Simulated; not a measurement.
Rock-salt EuSe, treated with r²SCAN+rVV10 (PAW).

Run with plane-wave cutoff 560 eV, 16×16×16 k mesh, Fermi–Dirac smearing 0.05 eV, spin-polarised with parallel moments, scalar-relativistic PAW data made under PBE.

Equation-of-state points:

```json
[
 {"V (Å³/atom)": "26.376", "E − E_lowest (meV/atom)": "17.11"},
 {"V (Å³/atom)": "26.937", "E − E_lowest (meV/atom)": "7.33"},
 {"V (Å³/atom)": "27.498", "E − E_lowest (meV/atom)": "1.76"},
 {"V (Å³/atom)": "28.060", "E − E_lowest (meV/atom)": "0.00"},
 {"V (Å³/atom)": "28.621", "E − E_lowest (meV/atom)": "1.66"},
 {"V (Å³/atom)": "29.182", "E − E_lowest (meV/atom)": "6.41"},
 {"V (Å³/atom)": "29.743", "E − E_lowest (meV/atom)": "13.93"}
]
```

Q: Fit the third-order Birch–Murnaghan equation and give B0 and B′.

A: V0 = 28.058 Å³/atom, B0 = 48.8 GPa, B′ = 4.2 (fit to the energies at full precision).

Measured, for comparison: bulk modulus 52 GPa (room temperature, no zero-point or thermal correction; as tabulated in arXiv:1003.2039). Computed (rounded) less measured: bulk modulus -6 %.

Note: the magnetic order was assumed, not searched for or taken from measurement; the 4f shell is treated without U or exact exchange, so its levels and filling can be wrong; the volume lies 5 % below that of the published cell.

Spin–orbit coupling is not included; it can open a gap where bands touch, and shift volumes and moduli.

Computed values are for the static lattice.
